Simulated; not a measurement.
**Question.** Rh (fcc (Cu type), Fm-3m) is relaxed with plane-wave PAW PBEsol. What lattice parameters of the conventional cell result?

**Answer.** a = 3.780 Å.

Measured, for comparison: a (Å) 3.794 [static lattice; 0 K; as given in Daniel Mejia-Rodriguez, S. B. Trickey, Physical review. B. (2018), arXiv:1807.09216] against 3.780. The calculation is for a static lattice.

The PBEsol relaxation kept the symmetry of its start. The run is not spin-polarised.

Potentials: the earlier of the program's two PAW sets. The files were generated under PBE; for other functionals the program regenerates the frozen cores, and for LDA and PBEsol the local potential too.
